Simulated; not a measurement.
We consider non-magnetic bcc Cr, described by LDA (PAW).

Numerical settings: plane-wave cutoff 520 eV, 22×22×22 k mesh, Fermi–Dirac smearing of 0.053 eV width, no spin polarisation, scalar-relativistic PAW data made under PBE.

Computed at the level's own relaxed cell.

Elastic tensor (GPa, Voigt notation, ions relaxed):

```
  568.6   167.3   167.3     0.0     0.0     0.0
  167.3   568.6   167.3     0.0     0.0     0.0
  167.3   167.3   568.6     0.0     0.0     0.0
    0.0     0.0     0.0   103.8     0.0     0.0
    0.0     0.0     0.0     0.0   103.8     0.0
    0.0     0.0     0.0     0.0     0.0   103.8
```

Task: Work out the Voigt, Reuss and Hill averages of the bulk and shear moduli, Young's modulus and Poisson's ratio from the printed constants.

Result: K_V = [C11 + C22 + C33 + 2(C12 + C13 + C23)]/9 = [1705.8 + 2 × 501.9]/9 = 301.1 GPa. G_V = [1705.8 − 501.9 + 3 × 311.4]/15 = 142.5 GPa. From the compliances S = C⁻¹, K_R = 301.1 and G_R = 128.6 GPa. Hill means: K = 301.1, G = 135.6 GPa. E = 9KG/(3K + G) = 354 GPa, ν = (3K − 2G)/(6K + 2G) = 0.30, K/G = 2.22.

Measured, for comparison: elastic constant C11 394 GPa, elastic constant C12 88 GPa, elastic constant C44 104 GPa (4 K, no zero-point or thermal correction; as tabulated in Bienvenu et al. (2020), arXiv:2105.09651). Computed less measured: elastic constant C11 +44 %, elastic constant C12 +90 %, elastic constant C44 nearly equal.

Note: shear constants of such metals converge slowly with the k mesh; the computed state has no magnetic moments, whereas the measured crystal has a spin-density wave, so the differences from measurement are not those of LDA alone.

The computed numbers hold no vibrational or temperature effects.
